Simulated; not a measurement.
**MgHF+ (doublet): one geometry, many settings**

Aim: run MgHF+ (doublet) at one geometry under a spread of methods and options, and see what each costs and gives.

The runs use an electronic-structure code, Gaussian basis; the settings change from run to run.

18 further runs of the same task are left out: 7 for a known fault of the program, 5 that didn't finish, 6 set aside as unsound or not needed. Runs told in other sessions of the task aren't counted.

### Step 1. The geometry

The geometry is a PBE0/def2-TZVP stationary point (not a proven minimum) of the parent state, kept for this charge and spin.

3 atoms, charge 1, spin multiplicity 2.

Atoms are counted from 1 here; the program's logs count them from 0.

Bond lengths: F1–Mg2 1.756 Å, Mg2–H3 1.688 Å. Angles: F1–Mg2–H3 180.0°.

### Step 2. HF (ROHF)/def2-SVPD

File in.yaml:

```yaml
crystal:
  periodic: [false, false, false]
  atoms:
    - {symbol: F, position_ang: [0.000000, 0.000000, 1.733100]}
    - {symbol: Mg, position_ang: [0.000000, 0.000000, -0.022700]}
    - {symbol: H, position_ang: [0.000000, 0.000000, -1.710400]}
basis:
  gaussian: {orbitals: def2-SVPD}
total_charge: 1
magnetization: {spin_polarized: false, initial_magnetization: 1}
hamiltonian: {xc: hf}
output: {forces: true, orbitals: {seedname: orbitals}}
```

Run with:

```sh
dft run in.yaml --threads 1 --pin off --events-out ev --progress --plain --max-ram 2393MiB
```

Output:

```text
Functional definition: HF
  name "HF"
  cite "Fock, Z. Phys. 61, 126 (1930) doi:10.1007/BF01340294"
  parent pbe
  exchange = exact_x
  correlation = 0
460 factors; integrals over basis functions are off by at most 4.7e-4 eV
mean field evaluation 1: about -8128.9788 eV, gradient 7.7e1 eV
mean field evaluation 2: about -8129.0301 eV, gradient 7.6e1 eV
mean field evaluation 4: about -8139.2354 eV, gradient 2.4e1 eV
mean field evaluation 8: about -8140.6506 eV, gradient 5.6e-1 eV
mean field evaluation 16: about -8137.8269 eV, gradient 1.8e1 eV
mean field evaluation 32: about -8140.6527 eV, gradient 3.6e-5 eV
mean field evaluation 64: about -8140.6527 eV, gradient 1.2e-5 eV
mean field -8140.65272180 eV, -299.1634695937 hartree, gradient 1.2e-5 eV, S^2 0.750000; 2 other end points of the search recorded, 0 dependent functions left out
the calculation of the forces begins
reference -8140.65272180 eV, -299.1634695937 hartree; 11, 10 occupied and 41, 42 virtual orbitals, 460 factors
Total energy: -8140.65272180 eV, -299.1634695937 hartree
Atom 0 at     0.000000     0.000000     1.733100 Å, force    -0.000000     0.000000    -1.347246 eV/Å
Atom 1 at     0.000000     0.000000    -0.022700 Å, force    -0.000000     0.000000     3.818159 eV/Å
Atom 2 at     0.000000     0.000000    -1.710400 Å, force     0.000000     0.000000    -2.470913 eV/Å
Dipole moment:     0.000000     0.000000    -2.171459 e Å
```

It took 0.72 s on 1 thread of Arm Neoverse N1, shared host.

### Step 3. HF (ROHF)/STO-3G

Changes to in.yaml since step 2:

```diff
@@ -7,3 +7,3 @@
 basis:
-  gaussian: {orbitals: def2-SVPD}
+  gaussian: {orbitals: STO-3G}
 total_charge: 1
@@ -11,2 +11,3 @@
 hamiltonian: {xc: hf}
-output: {forces: true, orbitals: {seedname: orbitals}}
+accuracy: high
+output: {orbitals: {seedname: orbitals}}
```

Same command.

Output:

```text
Functional definition: HF
  name "HF"
  cite "Fock, Z. Phys. 61, 126 (1930) doi:10.1007/BF01340294"
  parent pbe
  exchange = exact_x
  correlation = 0
241 factors; integrals over basis functions are off by at most 2.2e-7 eV
mean field evaluation 1: about -8033.4114 eV, gradient 2.9e1 eV
mean field evaluation 2: about -8033.4263 eV, gradient 2.9e1 eV
mean field evaluation 4: about -8040.1199 eV, gradient 1.7e1 eV
mean field evaluation 8: about -8040.1199 eV, gradient 1.7e1 eV
mean field evaluation 16: about -8041.7930 eV, gradient 1.1e-6 eV
mean field evaluation 32: about -8040.1362 eV, gradient 2.1e0 eV
mean field evaluation 64: about -8040.2717 eV, gradient 4.5e0 eV
mean field -8041.79298339 eV, -295.5304412166 hartree, gradient 1.0e-8 eV, S^2 0.750000; 3 other end points of the search recorded, 0 dependent functions left out
reference -8041.79298339 eV, -295.5304412166 hartree; 11, 10 occupied and 4, 5 virtual orbitals, 241 factors
Total energy: -8041.79298339 eV, -295.5304412166 hartree
```

Wall time 0.18 s (1 thread of Arm Neoverse N1, shared host).

### Step 4. NEVPT2(5,4)/6-31G

Changes to in.yaml since step 3:

```diff
@@ -7,7 +7,5 @@
 basis:
-  gaussian: {orbitals: STO-3G}
+  gaussian: {orbitals: 6-31G}
 total_charge: 1
 magnetization: {spin_polarized: false, initial_magnetization: 1}
-hamiltonian: {xc: hf}
-accuracy: high
-output: {orbitals: {seedname: orbitals}}
+correlation: {method: sc_nevpt2, electrons: valence, active_space: {window: {electrons: 5, orbitals: 4}, states: [{multiplicity: 2, weights: [1, 1, 1]}]}}
```

Same command.

Output, cut to the lines that bear on the results:

```text
Functional definition: HF
  name "HF"
  cite "Fock, Z. Phys. 61, 126 (1930) doi:10.1007/BF01340294"
  parent pbe
[...]
444 factors; integrals over basis functions are off by at most 1.9e-7 eV
[...]
mean field -8143.12957338 eV, -299.2544922104 hartree, gradient 1.4e-6 eV, S^2 0.750000; 3 other end points of the search recorded, 0 dependent functions left out
reference -8143.12957338 eV, -299.2544922104 hartree; 11, 10 occupied and 13, 14 virtual orbitals, 444 factors
state -8142.30717463 eV, -299.2242696135 hartree
state -8142.30717463 eV, -299.2242696135 hartree
state -8141.77513360 eV, -299.2047174666 hartree
state -8142.30717463 eV, -299.2242696135 hartree; corrected -8145.23593372 eV, -299.3318995249 hartree
state -8142.30717463 eV, -299.2242696135 hartree; corrected -8145.23593372 eV, -299.3318995249 hartree
state -8141.77513360 eV, -299.2047174666 hartree; corrected -8147.34909711 eV, -299.4095568472 hartree
Total energy: -8145.94032151 eV, -299.3577852990 hartree
```

Wall time 0.66 s (1 thread of Arm Neoverse N1, shared host).

From the report: 6 determinants; active occupations (of the averaged states) 1.67, 1.67, 1.60, 0.06.

### Step 5. MRCISD+Q(relaxed)(5,5)/6-31G

Changes to in.yaml since step 4:

```diff
@@ -10,2 +10,3 @@
 magnetization: {spin_polarized: false, initial_magnetization: 1}
-correlation: {method: sc_nevpt2, electrons: valence, active_space: {window: {electrons: 5, orbitals: 4}, states: [{multiplicity: 2, weights: [1, 1, 1]}]}}
+hamiltonian: {pseudopotentials: {relativity: scalar}}
+correlation: {method: fic_mrcisd_q_relaxed, electrons: outside_noble_gas, active_space: {window: {electrons: 5, orbitals: 5}}}
```

The command is unchanged.

Output, cut to the lines that bear on the results:

```text
Functional definition: HF
  name "HF"
  cite "Fock, Z. Phys. 61, 126 (1930) doi:10.1007/BF01340294"
  parent pbe
[...]
244 factors; integrals over basis functions are off by at most 2.3e-4 eV
[...]
mean field -8152.96222775 eV, -299.6158355937 hartree, gradient 1.4e-6 eV, S^2 0.750000; 3 other end points of the search recorded, 0 dependent functions left out
reference -8152.96222775 eV, -299.6158355937 hartree; 11, 10 occupied and 13, 14 virtual orbitals, 244 factors
state -8154.34590796 eV, -299.6666849034 hartree
contracted CI cycle   1: correlation 0.00000000 eV, 0.0000000000 hartree, residual 1.63e1 eV
contracted CI cycle   2: correlation -2.22901421 eV, -0.0819147612 hartree, residual 3.21e0 eV
contracted CI cycle   3: correlation -2.35109703 eV, -0.0864012222 hartree, residual 1.61e0 eV
contracted CI cycle   4: correlation -2.38558101 eV, -0.0876684852 hartree, residual 7.50e-1 eV
[...]
contracted CI cycle   6: correlation -2.39716938 eV, -0.0880943498 hartree, residual 2.05e-1 eV
contracted CI cycle   7: correlation -2.39778318 eV, -0.0881169064 hartree, residual 1.21e-1 eV
contracted CI cycle   8: correlation -2.39814963 eV, -0.0881303734 hartree, residual 9.23e-2 eV
contracted CI cycle   9: correlation -2.39832996 eV, -0.0881370004 hartree, residual 5.31e-2 eV
contracted CI cycle  10: correlation -2.39836955 eV, -0.0881384554 hartree, residual 2.14e-2 eV
contracted CI cycle  11: correlation -2.39837583 eV, -0.0881386859 hartree, residual 1.07e-2 eV
contracted CI cycle  12: correlation -2.39837737 eV, -0.0881387426 hartree, residual 5.75e-3 eV
contracted CI cycle  13: correlation -2.39837789 eV, -0.0881387620 hartree, residual 2.83e-3 eV
contracted CI cycle  14: correlation -2.39837803 eV, -0.0881387669 hartree, residual 1.45e-3 eV
state -8154.34590796 eV, -299.6666849034 hartree; corrected -8156.81800163 eV, -299.7575326700 hartree
Total energy: -8156.81800163 eV, -299.7575326700 hartree
Relativity: scalar
```

It took 1.8 s on 1 thread of Arm Neoverse N1, shared host.

From the report: 52 determinants; active occupations 1.98, 1.98, 1.00, 0.02, 0.02.

### Step 6. CISDT/6-31G

File in.yaml:

```yaml
crystal:
  periodic: [false, false, false]
  atoms:
    - {symbol: F, position_ang: [0.000000, 0.000000, 1.733100]}
    - {symbol: Mg, position_ang: [0.000000, 0.000000, -0.022700]}
    - {symbol: H, position_ang: [0.000000, 0.000000, -1.710400]}
basis:
  gaussian: {orbitals: 6-31G, point_charges: [{charge: 1.00, position_ang: [2.635, -0.912, 0.841]}]}
total_charge: 1
magnetization: {spin_polarized: false, initial_magnetization: 1}
correlation: {active_space: {ras: {orbitals: [4, 1, 13], electrons: 9, max_holes: 3, max_particles: 3}, fixed_orbitals: true}}
output: {forces: true}
```

Launched as before.

Output, cut to the lines that bear on the results:

```text
Functional definition: HF
  name "HF"
  cite "Fock, Z. Phys. 61, 126 (1930) doi:10.1007/BF01340294"
  parent pbe
[...]
244 factors; integrals over basis functions are off by at most 2.3e-4 eV
[...]
mean field -8138.43436366 eV, -299.0819464355 hartree, gradient 1.6e-6 eV, S^2 0.750000; 2 other end points of the search recorded, 0 dependent functions left out
reference -8138.43436366 eV, -299.0819464355 hartree; 11, 10 occupied and 13, 14 virtual orbitals, 244 factors
state -8142.16542615 eV, -299.2190604529 hartree
[...]
Total energy: -8142.16542615 eV, -299.2190604529 hartree
Atom 0 at     0.000000     0.000000     1.733100 Å, force     1.079010    -0.373456    -0.229114 eV/Å
Atom 1 at     0.000000     0.000000    -0.022700 Å, force    -2.316093     0.801623     1.874439 eV/Å
Atom 2 at     0.000000     0.000000    -1.710400 Å, force    -0.011712     0.004054    -2.781141 eV/Å
Dipole moment:    -0.125663     0.043493    -1.971080 e Å
```

Wall time 4.2 s (1 thread of Arm Neoverse N1, shared host).

From the report: 123,830 determinants.

### Step 7. CCSDT on UHF/6-31G

File in.yaml:

```yaml
crystal:
  periodic: [false, false, false]
  atoms:
    - {symbol: F, position_ang: [0.000000, 0.000000, 1.733100]}
    - {symbol: Mg, position_ang: [0.000000, 0.000000, -0.022700]}
    - {symbol: H, position_ang: [0.000000, 0.000000, -1.710400]}
basis:
  gaussian: {orbitals: 6-31G}
total_charge: 1
magnetization: {spin_polarized: true, initial_magnetization: 1}
correlation: {method: ccsdt, electrons: outside_noble_gas}
output: {forces: true}
```

The command is unchanged.

Output, cut to the lines that bear on the results:

```text
Functional definition: HF
  name "HF"
  cite "Fock, Z. Phys. 61, 126 (1930) doi:10.1007/BF01340294"
  parent pbe
[...]
444 factors; integrals over basis functions are off by at most 1.9e-7 eV
[...]
mean field -8143.13151687 eV, -299.2545636322 hartree, gradient 1.9e-6 eV, S^2 0.750450; 6 other end points of the search recorded, 0 dependent functions left out
determinant -8143.13151687 eV, -299.2545636322 hartree, with singles and doubles -8146.89737882 eV, -299.3929565064 hartree
determinant -8142.25229265 eV, -299.2222527382 hartree, with singles and doubles -8145.23185369 eV, -299.3317495868 hartree
6 core orbitals not correlated: weight in the atoms' cores, before any rotation towards them, 0.999 or more for the frozen orbitals, at most 0.000 for the correlated occupied ones
reference -8143.13151687 eV, -299.2545636322 hartree; 5, 4 occupied and 13, 14 virtual orbitals, 444 factors
second order -3.81036251 eV of doubles, -0.00000000 eV of singles
cycle   1  -3.57720258 eV  change    2.3e-1 eV  update   1.0e-1
[...]
cycle  23  -3.84712568 eV  change   -3.9e-7 eV  update   8.2e-7
[...]
Total energy: -8146.97864255 eV, -299.3959428933 hartree
Atom 0 at     0.000000     0.000000     1.733100 Å, force    -0.000000    -0.000000    -0.082474 eV/Å
Atom 1 at     0.000000     0.000000    -0.022700 Å, force    -0.000000     0.000000     2.726398 eV/Å
Atom 2 at     0.000000     0.000000    -1.710400 Å, force     0.000000    -0.000000    -2.643924 eV/Å
Dipole moment:    -0.000000    -0.000000    -1.960464 e Å
```

Wall time 11 s (1 thread of Arm Neoverse N1, shared host).

From the report: ⟨S²⟩ of the determinant 0.750 (pure doublet: 0.75); correlation -3.8471 eV; T1 0.031; largest double amplitude 0.04.

### Step 8. All runs side by side

Where basis and cores are those of an earlier FCI/6-31G run (-8146.9875 eV), and the records show the same count of frozen orbitals and kind of state, the miss against it is given; a blank cell means that this couldn't be shown.

```csv
level,correlated,functions,energy (eV),from FCI (meV),time
HF (ROHF)/def2-SVPD,,52,-8140.6527,,0.72 s
HF (ROHF)/STO-3G,,15,-8041.7930,,0.18 s
"NEVPT2(5,4)/6-31G (mean of several states)",valence,24,-8145.9403,,0.66 s
"MRCISD+Q(relaxed)(5,5)/6-31G (relativity set)",outside noble gas,24,-8156.8180,,1.8 s
CISDT/6-31G (beside a point charge),outside noble gas,24,-8142.1654,,4.2 s
CCSDT on UHF/6-31G,outside noble gas,24,-8146.9786,8.9,11 s
```

### Step 9. Results

| quantity | value |
| --- | --- |
| runs | 6 |
| quickest | HF (ROHF)/STO-3G, 0.18 s |
| slowest | CCSDT on UHF/6-31G, 11 s |

**Reading.** Total energies in different bases, with other cores or another treatment of relativity can't be set against each other. CCSDT on UHF/6-31G took 58 times as long as HF (ROHF)/STO-3G; the jobs differ in more than the method.
